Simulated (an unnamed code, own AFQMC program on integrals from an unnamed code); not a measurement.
# BC− (singlet): AFQMC on the coupled-cluster ladder, aug-cc-pVDZ

Aim: compute BC− (singlet) with auxiliary-field quantum Monte Carlo on the same integrals as coupled cluster, and set the energies side by side.

Computed with the unnamed code, Gaussian basis, and an in-house AFQMC program on its integrals; all values are calculated. Level: aug-cc-pVDZ, frozen cores.

To be run: PBE (unrestricted); CCSD(T) on RHF; r2SCAN (unrestricted); PBE0 (unrestricted); CCSDT(Q) on RHF; B3LYP (unrestricted); wB97M-V (unrestricted); CCSDTQ on RHF; B2PLYP (unrestricted); CCSD(T) on RHF; CCSD(T) on RHF; PBE (unrestricted); r2SCAN (unrestricted); PBE0 (unrestricted); B3LYP (unrestricted); wB97M-V (unrestricted); B2PLYP (unrestricted); Phaseless AFQMC, CISD trial on RHF; Phaseless AFQMC, single-determinant trial on RHF; Free-projection AFQMC, CISD trial on RHF; Free-projection AFQMC, CID trial on RHF; UHF; CCSD(T) on UHF; CCSDT(Q) on UHF; CCSDTQ on UHF; Phaseless AFQMC, CISD trial on UHF; Phaseless AFQMC, single-determinant trial on UHF; Free-projection AFQMC, CID trial on UHF.

7 further runs of the same task are left out: 7 that didn't finish.

### 1 What is computed

The geometry is a PBE0/def2-TZVP stationary point (not a proven minimum) of the parent state, kept for this charge and spin.

2 atoms, charge -1, spin multiplicity 1.

Atoms are counted from 1 here; the program's logs count them from 0.

Bond lengths: B1–C2 1.489 Å.

### 2 PBE (unrestricted)

The input, in.yaml:

```yaml
crystal:
  periodic: [false, false, false]
  atoms:
    - {symbol: B, position_ang: [0.000000, 0.000000, 0.000000]}
    - {symbol: C, position_ang: [0.000000, 0.000000, 1.488912]}
basis:
  gaussian: {orbitals: aug-cc-pVDZ}
total_charge: -1
magnetization: {spin_polarized: true, initial_magnetization: 0}
hamiltonian: {xc: {name: PBE}}
output: {orbitals: {seedname: orbitals}}
```

On the command line:

```sh
> dft run in.yaml --threads 1 --pin off --events-out ev --progress --plain --max-ram 5632MiB --backend cpu
```

The program printed (excerpt; [...] marks lines left out):

```text
Functional definition: PBE
  name "PBE"
  cite "Perdew, Burke & Ernzerhof, Phys. Rev. Lett. 77, 3865 (1996) doi:10.1103/PhysRevLett.77.3865"
  parent pbe
[...]
411 factors; their error is unknown
[...]
mean field -1704.85786733 eV, -62.6523710301 hartree, gradient 9.6e-6 eV, S^2 0.999896; 22 other end points of the search recorded, 0 dependent functions left out
reference -1704.85790093 eV, -62.6523722650 hartree; 6, 6 occupied and 40, 40 virtual orbitals, 411 factors
Total energy: -1704.85790093 eV, -62.6523722650 hartree
```

Wall time 7 s (1 thread of AMD EPYC 7R13 (Zen 3), shared host); peak memory 1.5 GiB.

From the report: ⟨S²⟩ of the determinant 1.000 (pure singlet: 0.00). The determinant is far from a pure spin state, so its energy mixes those of several spin states (harmless only where they are near-degenerate, as at dissociation).

### 3 CCSD(T) on RHF

The input, in.yaml:

```yaml
crystal:
  periodic: [false, false, false]
  atoms:
    - {symbol: B, position_ang: [0.000000, 0.000000, 0.000000]}
    - {symbol: C, position_ang: [0.000000, 0.000000, 1.488912]}
basis:
  gaussian: {orbitals: aug-cc-pVDZ}
total_charge: -1
magnetization: {spin_polarized: false}
correlation: {method: ccsd_t, electrons: outside_noble_gas, hamiltonian_folder: ham}
```

On the command line:

```sh
> dft run in.yaml --threads 1 --pin off --events-out ev --progress --plain --max-ram 16896MiB --backend cuda --devices 0, --max-vram 18GiB
```

The program printed (excerpt; [...] marks lines left out):

```text
Functional definition: HF
  name "HF"
  cite "Fock, Z. Phys. 61, 126 (1930) doi:10.1007/BF01340294"
  parent pbe
[...]
470 factors; integrals over basis functions are off by at most 1.1e-3 eV
[...]
mean field -1695.41381627 eV, -62.3053085551 hartree, gradient 6.3e-7 eV, S^2 0.000000; 12 other end points of the search recorded, 0 dependent functions left out; unrestricted orbitals would lower it
[...]
reference -1693.95867164 eV, -62.2518329763 hartree; 4, 4 occupied and 40, 40 virtual orbitals, 470 factors
second order -7.59081055 eV of doubles, -0.00000000 eV of singles
cycle   1  -7.59486248 eV  change    1.3e-6 eV  update   1.4e-6
perturbative correction -0.76855889 eV, -0.0282440182 hartree
WARN: the results are in doubt because among natural orbitals full CI differs from the method by -0.086 eV
Total energy: -1702.32209301 eV, -62.5591830426 hartree
In doubt: among natural orbitals full CI differs from the method by -0.086 eV
```

It took 12 s on 1 × NVIDIA H100 80GB HBM3 with 1 thread of AMD EPYC 7R13 (Zen 3), shared host; peak host memory 1.5 GiB.

From the report: correlation -8.3634 eV; T1 0.045; largest double amplitude 0.12. Mind the lines of doubt at the end of the log.

This run also writes the integrals to the folder ham.

### 4 r2SCAN (unrestricted)

Changes to in.yaml since step 3:

```diff
@@ -8,3 +8,3 @@
 total_charge: -1
-magnetization: {spin_polarized: false}
-correlation: {method: ccsd_t, electrons: outside_noble_gas, hamiltonian_folder: ham}
+magnetization: {spin_polarized: true, initial_magnetization: 0}
+hamiltonian: {xc: {name: r2SCAN}}
```

On the command line:

```sh
> dft run in.yaml --threads 1 --pin off --events-out ev --progress --plain --max-ram 5632MiB --backend cpu
```

The program printed (excerpt; [...] marks lines left out):

```text
Functional definition: r2SCAN
  name "r2SCAN"
  cite "Furness, Kaplan, Ning, Perdew & Sun, J. Phys. Chem. Lett. 11, 8208 (2020) doi:10.1021/acs.jpclett.0c02405"
  cite "Furness, Kaplan, Ning, Perdew & Sun, J. Phys. Chem. Lett. 11, 9248 (2020) doi:10.1021/acs.jpclett.0c03077"
  parent r2scan
[...]
411 factors; their error is unknown
[...]
mean field -1706.25024663 eV, -62.7035400256 hartree, gradient 3.0e-6 eV, S^2 1.019704; 22 other end points of the search recorded, 0 dependent functions left out
reference -1706.25028582 eV, -62.7035414659 hartree; 6, 6 occupied and 40, 40 virtual orbitals, 411 factors
Total energy: -1706.25028582 eV, -62.7035414659 hartree
```

Wall time 13 s (1 thread of AMD EPYC 7R13 (Zen 3), shared host); peak memory 1.5 GiB.

From the report: ⟨S²⟩ of the determinant 1.020 (pure singlet: 0.00). The determinant is far from a pure spin state, so its energy mixes those of several spin states (harmless only where they are near-degenerate, as at dissociation).

### 5 PBE0 (unrestricted)

Changes to in.yaml since step 4:

```diff
@@ -9,2 +9,3 @@
 magnetization: {spin_polarized: true, initial_magnetization: 0}
-hamiltonian: {xc: {name: r2SCAN}}
+hamiltonian: {xc: {name: PBE0}}
+output: {orbitals: {seedname: orbitals}}
```

Same command.

The program printed (excerpt; [...] marks lines left out):

```text
Functional definition: PBE0
  name "PBE0"
  cite "Adamo & Barone, J. Chem. Phys. 110, 6158 (1999) doi:10.1063/1.478522"
  cite "Perdew, Burke & Ernzerhof, Phys. Rev. Lett. 77, 3865 (1996) doi:10.1103/PhysRevLett.77.3865"
  parent pbe
[...]
411 factors; their error is unknown
[...]
mean field -1704.82763569 eV, -62.6512600379 hartree, gradient 7.3e-6 eV, S^2 1.022371; 14 other end points of the search recorded, 0 dependent functions left out
reference -1704.82766226 eV, -62.6512610144 hartree; 6, 6 occupied and 40, 40 virtual orbitals, 411 factors
Total energy: -1704.82766226 eV, -62.6512610144 hartree
```

Wall time 4.4 s (1 thread of AMD EPYC 7R13 (Zen 3), shared host); peak memory 1.5 GiB.

From the report: ⟨S²⟩ of the determinant 1.022 (pure singlet: 0.00). The determinant is far from a pure spin state, so its energy mixes those of several spin states (harmless only where they are near-degenerate, as at dissociation).

### 6 CCSDT(Q) on RHF

The input, in.yaml:

```yaml
crystal:
  periodic: [false, false, false]
  atoms:
    - {symbol: B, position_ang: [0.000000, 0.000000, 0.000000]}
    - {symbol: C, position_ang: [0.000000, 0.000000, 1.488912]}
basis:
  gaussian: {orbitals: aug-cc-pVDZ}
total_charge: -1
magnetization: {spin_polarized: false}
correlation: {method: ccsdt_q, electrons: outside_noble_gas}
```

On the command line:

```sh
> dft run in.yaml --threads 1 --pin off --events-out ev --progress --plain --max-ram 16896MiB --backend cuda --devices 0, --max-vram 18GiB
```

The program printed (excerpt; [...] marks lines left out):

```text
Functional definition: HF
  name "HF"
  cite "Fock, Z. Phys. 61, 126 (1930) doi:10.1007/BF01340294"
  parent pbe
[...]
745 factors; integrals over basis functions are off by at most 1.2e-7 eV
[...]
mean field -1695.41381829 eV, -62.3053086293 hartree, gradient 5.6e-7 eV, S^2 0.000000; 12 other end points of the search recorded, 0 dependent functions left out; unrestricted orbitals would lower it
[...]
reference -1693.95867644 eV, -62.2518331529 hartree; 4, 4 occupied and 40, 40 virtual orbitals, 745 factors
second order -7.59081152 eV of doubles, -0.00000000 eV of singles
cycle   1  -6.65217620 eV  change    9.4e-1 eV  update   2.1e-1
[...]
cycle  24  -8.33408464 eV  change   -2.0e-7 eV  update   3.3e-7
perturbative correction -0.13180492 eV, -0.0048437414 hartree
Total energy: -1702.42456600 eV, -62.5629488557 hartree
```

It took 15 s on 1 × NVIDIA H100 80GB HBM3 with 1 thread of AMD EPYC 7R13 (Zen 3), shared host; peak host memory 1.5 GiB.

From the report: correlation -8.4659 eV; T1 0.044; largest double amplitude 0.15.

### 7 B3LYP (unrestricted)

Changes to in.yaml since step 6:

```diff
@@ -8,3 +8,3 @@
 total_charge: -1
-magnetization: {spin_polarized: false}
-correlation: {method: ccsdt_q, electrons: outside_noble_gas}
+magnetization: {spin_polarized: true, initial_magnetization: 0}
+hamiltonian: {xc: {name: B3LYP}}
```

On the command line:

```sh
> dft run in.yaml --threads 1 --pin off --events-out ev --progress --plain --max-ram 5632MiB --backend cpu
```

The program printed (excerpt; [...] marks lines left out):

```text
Functional definition: B3LYP
  name "B3LYP"
  cite "Stephens, Devlin, Chabalowski & Frisch, J. Phys. Chem. 98, 11623 (1994) doi:10.1021/j100096a001"
  cite "Becke, Phys. Rev. A 38, 3098 (1988) doi:10.1103/PhysRevA.38.3098"
  cite "Lee, Yang & Parr, Phys. Rev. B 37, 785 (1988) doi:10.1103/PhysRevB.37.785"
  cite "Vosko, Wilk & Nusair, Can. J. Phys. 58, 1200 (1980) doi:10.1139/p80-159"
[...]
411 factors; their error is unknown
[...]
mean field -1707.40820387 eV, -62.7460941694 hartree, gradient 4.3e-6 eV, S^2 1.010920; 14 other end points of the search recorded, 0 dependent functions left out
reference -1707.40837123 eV, -62.7461003196 hartree; 6, 6 occupied and 40, 40 virtual orbitals, 411 factors
Total energy: -1707.40837123 eV, -62.7461003196 hartree
```

Wall time 5.5 s (1 thread of AMD EPYC 7R13 (Zen 3), shared host); peak memory 1.5 GiB.

From the report: ⟨S²⟩ of the determinant 1.011 (pure singlet: 0.00). The determinant is far from a pure spin state, so its energy mixes those of several spin states (harmless only where they are near-degenerate, as at dissociation).

### 8 wB97M-V (unrestricted)

Changes to in.yaml since step 7:

```diff
@@ -9,2 +9,3 @@
 magnetization: {spin_polarized: true, initial_magnetization: 0}
-hamiltonian: {xc: {name: B3LYP}}
+hamiltonian: {xc: {name: wB97M-V}}
+output: {orbitals: {seedname: orbitals}}
```

Same command.

The program printed (excerpt; [...] marks lines left out):

```text
Functional definition: wB97M-V
  name "wB97M-V"
  cite "Mardirossian & Head-Gordon, J. Chem. Phys. 144, 214110 (2016) doi:10.1063/1.4952647"
  cite "Becke, J. Chem. Phys. 107, 8554 (1997) doi:10.1063/1.475007"
  cite "Vydrov & Van Voorhis, J. Chem. Phys. 133, 244103 (2010) doi:10.1063/1.3521275"
  # Of w^i u^j: cxij and so on, Table III.
[...]
  gx(w, u) = 1 - cx + cx01*u + cx10*w
[...]
      + integral(e_c_pw_mod_opposite_spin*gos(b97_w_opposite, b97_u_opposite)) + vv10(b, c)
411 factors; their error is unknown
239 factors; integrals over basis functions are off by at most 6.8e-6 eV
[...]
mean field -1706.36201821 eV, -62.7076475556 hartree, gradient 5.4e-6 eV, S^2 1.009529; 11 other end points of the search recorded, 0 dependent functions left out
reference -1706.36205404 eV, -62.7076488722 hartree; 6, 6 occupied and 40, 40 virtual orbitals, 411 factors
Total energy: -1706.36205404 eV, -62.7076488722 hartree
```

Wall time 13 s (1 thread of AMD EPYC 7R13 (Zen 3), shared host); peak memory 1.5 GiB.

From the report: ⟨S²⟩ of the determinant 1.010 (pure singlet: 0.00). The determinant is far from a pure spin state, so its energy mixes those of several spin states (harmless only where they are near-degenerate, as at dissociation).

### 9 CCSDTQ on RHF

The input, in.yaml:

```yaml
crystal:
  periodic: [false, false, false]
  atoms:
    - {symbol: B, position_ang: [0.000000, 0.000000, 0.000000]}
    - {symbol: C, position_ang: [0.000000, 0.000000, 1.488912]}
basis:
  gaussian: {orbitals: aug-cc-pVDZ}
total_charge: -1
magnetization: {spin_polarized: false}
correlation: {method: ccsdtq, electrons: outside_noble_gas}
```

On the command line:

```sh
> dft run in.yaml --threads 1 --pin off --events-out ev --progress --plain --max-ram 16896MiB --backend cuda --devices 0, --max-vram 18GiB
```

The program printed (excerpt; [...] marks lines left out):

```text
Functional definition: HF
  name "HF"
  cite "Fock, Z. Phys. 61, 126 (1930) doi:10.1007/BF01340294"
  parent pbe
[...]
745 factors; integrals over basis functions are off by at most 1.2e-7 eV
[...]
mean field -1695.41381829 eV, -62.3053086293 hartree, gradient 5.6e-7 eV, S^2 0.000000; 12 other end points of the search recorded, 0 dependent functions left out; unrestricted orbitals would lower it
[...]
2 core orbitals not correlated: weight in the atoms' cores, before any rotation towards them, 1.000 or more for the frozen orbitals, at most 0.000 for the correlated occupied ones
reference -1693.95867644 eV, -62.2518331529 hartree; 4, 4 occupied and 40, 40 virtual orbitals, 745 factors
second order -7.59081152 eV of doubles, -0.00000000 eV of singles
cycle   1  -6.65217620 eV  change    9.4e-1 eV  update   2.1e-1
[...]
cycle  28  -8.42711577 eV  change    7.2e-7 eV  update   4.1e-7
Total energy: -1702.38579221 eV, -62.5615239453 hartree
```

Wall time 21 s (1 × NVIDIA H100 80GB HBM3 with 1 thread of AMD EPYC 7R13 (Zen 3), shared host); peak host memory 1.5 GiB.

From the report: correlation -8.4271 eV; T1 0.044; largest double amplitude 0.15.

### 10 B2PLYP (unrestricted)

Changes to in.yaml since step 9:

```diff
@@ -8,3 +8,4 @@
 total_charge: -1
-magnetization: {spin_polarized: false}
-correlation: {method: ccsdtq, electrons: outside_noble_gas}
+magnetization: {spin_polarized: true, initial_magnetization: 0}
+hamiltonian: {xc: {name: B2PLYP}}
+correlation: {electrons: outside_noble_gas}
```

On the command line:

```sh
> dft run in.yaml --threads 1 --pin off --events-out ev --progress --plain --max-ram 5632MiB --backend cpu
```

The program printed (excerpt; [...] marks lines left out):

```text
Functional definition: B2PLYP
  name "B2PLYP"
  cite "Grimme, J. Chem. Phys. 124, 034108 (2006) doi:10.1063/1.2148954"
  cite "Becke, Phys. Rev. A 38, 3098 (1988) doi:10.1103/PhysRevA.38.3098"
  cite "Lee, Yang & Parr, Phys. Rev. B 37, 785 (1988) doi:10.1103/PhysRevB.37.785"
[...]
470 factors; integrals over basis functions are off by at most 1.1e-3 eV
[...]
mean field -1703.58478195 eV, -62.6055860056 hartree, gradient 2.8e-6 eV, S^2 1.091346; 12 other end points of the search recorded, 0 dependent functions left out
2 core orbitals not correlated: weight in the atoms' cores, before any rotation towards them, 1.000 or more for the frozen orbitals, at most 0.000 for the correlated occupied ones
reference -1703.58488815 eV, -62.6055899080 hartree; 4, 4 occupied and 40, 40 virtual orbitals, 470 factors
second order -5.96146338 eV of doubles, -0.00000000 eV of singles
Total energy: -1705.19448326 eV, -62.6647414374 hartree
```

Wall time 6 s (1 thread of AMD EPYC 7R13 (Zen 3), shared host); peak memory 1.5 GiB.

From the report: ⟨S²⟩ of the determinant 1.091 (pure singlet: 0.00). The determinant is far from a pure spin state, so its energy mixes those of several spin states (harmless only where they are near-degenerate, as at dissociation).

### 11 CCSD(T) on RHF

The input, in.yaml:

```yaml
crystal:
  periodic: [false, false, false]
  atoms:
    - {symbol: B, position_ang: [0.000000, 0.000000, 0.000000]}
    - {symbol: C, position_ang: [0.000000, 0.000000, 1.488912]}
basis:
  gaussian: {orbitals: "def2-TZVPPD.json"}
total_charge: -1
magnetization: {spin_polarized: false}
correlation: {method: ccsd_t, electrons: outside_noble_gas}
```

On the command line:

```sh
> dft run in.yaml --threads 1 --pin off --events-out ev --progress --plain --max-ram 16896MiB --backend cuda --devices 0, --max-vram 18GiB
```

The program printed (excerpt; [...] marks lines left out):

```text
Functional definition: HF
  name "HF"
  cite "Fock, Z. Phys. 61, 126 (1930) doi:10.1007/BF01340294"
  parent pbe
[...]
458 factors; integrals over basis functions are off by at most 9.4e-4 eV
[...]
mean field -1695.65196191 eV, -62.3140602460 hartree, gradient 1.1e-6 eV, S^2 0.000000; 11 other end points of the search recorded, 0 dependent functions left out; unrestricted orbitals would lower it
[...]
reference -1694.15520618 eV, -62.2590554876 hartree; 4, 4 occupied and 68, 68 virtual orbitals, 458 factors
second order -8.40639443 eV of doubles, -0.00000000 eV of singles
cycle   1  -8.26452234 eV  change   -1.8e-6 eV  update   1.8e-6
perturbative correction -0.87070632 eV, -0.0319978670 hartree
WARN: the results are in doubt because among natural orbitals full CI differs from the method by -0.087 eV
Total energy: -1703.29043485 eV, -62.5947689489 hartree
In doubt: among natural orbitals full CI differs from the method by -0.087 eV
```

Wall time 11 s (1 × NVIDIA H100 80GB HBM3 with 1 thread of AMD EPYC 7R13 (Zen 3), shared host); peak host memory 1.5 GiB.

From the report: correlation -9.1352 eV; T1 0.047; largest double amplitude 0.11. The program marks this result as in doubt; its last lines say why.

### 12 CCSD(T) on RHF

Changes to in.yaml since step 11:

```diff
@@ -6,3 +6,3 @@
 basis:
-  gaussian: {orbitals: "def2-TZVPPD.json"}
+  gaussian: {orbitals: "def2-QZVPPD.json"}
 total_charge: -1
```

Same command.

The program printed (excerpt; [...] marks lines left out):

```text
Functional definition: HF
  name "HF"
  cite "Fock, Z. Phys. 61, 126 (1930) doi:10.1007/BF01340294"
  parent pbe
[...]
751 factors; integrals over basis functions are off by at most 1.2e-3 eV
[...]
mean field -1695.72325374 eV, -62.3166801726 hartree, gradient 2.2e-6 eV, S^2 0.000000; 17 other end points of the search recorded, 0 dependent functions left out; unrestricted orbitals would lower it
[...]
reference -1694.23686416 eV, -62.2620563628 hartree; 4, 4 occupied and 120, 120 virtual orbitals, 751 factors
second order -8.77644989 eV of doubles, -0.00000000 eV of singles
cycle   1  -8.50533968 eV  change    4.2e-7 eV  update   3.0e-6
perturbative correction -0.90883307 eV, -0.0333989992 hartree
WARN: the results are in doubt because among natural orbitals full CI differs from the method by -0.086 eV
Total energy: -1703.65103690 eV, -62.6080208300 hartree
In doubt: among natural orbitals full CI differs from the method by -0.086 eV
```

Wall time 24 s (1 × NVIDIA H100 80GB HBM3 with 1 thread of AMD EPYC 7R13 (Zen 3), shared host); peak host memory 1.5 GiB.

From the report: correlation -9.4142 eV; T1 0.047; largest double amplitude 0.09. Mind the lines of doubt at the end of the log.

### 13 PBE (unrestricted)

The input, in.yaml:

```yaml
crystal:
  periodic: [false, false, false]
  atoms:
    - {symbol: B, position_ang: [0.000000, 0.000000, 0.000000]}
    - {symbol: C, position_ang: [0.000000, 0.000000, 1.488912]}
basis:
  gaussian: {orbitals: def2-TZVPD}
total_charge: -1
magnetization: {spin_polarized: true, initial_magnetization: 0}
hamiltonian: {xc: {name: PBE}}
output: {orbitals: {seedname: orbitals}}
```

On the command line:

```sh
> dft run in.yaml --threads 1 --pin off --events-out ev --progress --plain --max-ram 5632MiB --backend cpu
```

The program printed (excerpt; [...] marks lines left out):

```text
Functional definition: PBE
  name "PBE"
  cite "Perdew, Burke & Ernzerhof, Phys. Rev. Lett. 77, 3865 (1996) doi:10.1103/PhysRevLett.77.3865"
  parent pbe
[...]
339 factors; their error is unknown
[...]
mean field -1705.10650922 eV, -62.6615084511 hartree, gradient 1.0e-5 eV, S^2 1.003254; 24 other end points of the search recorded, 0 dependent functions left out
reference -1705.10654451 eV, -62.6615097479 hartree; 6, 6 occupied and 68, 68 virtual orbitals, 339 factors
Total energy: -1705.10654451 eV, -62.6615097479 hartree
```

Run time: 10 s. Hardware: 1 thread of AMD EPYC 7R13 (Zen 3), shared host; peak memory 1.5 GiB.

From the report: ⟨S²⟩ of the determinant 1.003 (pure singlet: 0.00). The determinant is far from a pure spin state, so its energy mixes those of several spin states (harmless only where they are near-degenerate, as at dissociation).

### 14 r2SCAN (unrestricted)

Changes to in.yaml since step 13:

```diff
@@ -9,3 +9,2 @@
 magnetization: {spin_polarized: true, initial_magnetization: 0}
-hamiltonian: {xc: {name: PBE}}
-output: {orbitals: {seedname: orbitals}}
+hamiltonian: {xc: {name: r2SCAN}}
```

Launched as before.

The program printed (excerpt; [...] marks lines left out):

```text
Functional definition: r2SCAN
  name "r2SCAN"
  cite "Furness, Kaplan, Ning, Perdew & Sun, J. Phys. Chem. Lett. 11, 8208 (2020) doi:10.1021/acs.jpclett.0c02405"
  cite "Furness, Kaplan, Ning, Perdew & Sun, J. Phys. Chem. Lett. 11, 9248 (2020) doi:10.1021/acs.jpclett.0c03077"
  parent r2scan
[...]
339 factors; their error is unknown
[...]
mean field -1706.50142109 eV, -62.7127705169 hartree, gradient 1.8e-6 eV, S^2 1.031178; 23 other end points of the search recorded, 0 dependent functions left out
reference -1706.50144095 eV, -62.7127712466 hartree; 6, 6 occupied and 68, 68 virtual orbitals, 339 factors
Total energy: -1706.50144095 eV, -62.7127712466 hartree
```

Run time: 21 s. Hardware: 1 thread of AMD EPYC 7R13 (Zen 3), shared host; peak memory 1.5 GiB.

From the report: ⟨S²⟩ of the determinant 1.031 (pure singlet: 0.00). The determinant is far from a pure spin state, so its energy mixes those of several spin states (harmless only where they are near-degenerate, as at dissociation).

(Continued in part 2 of 3.)
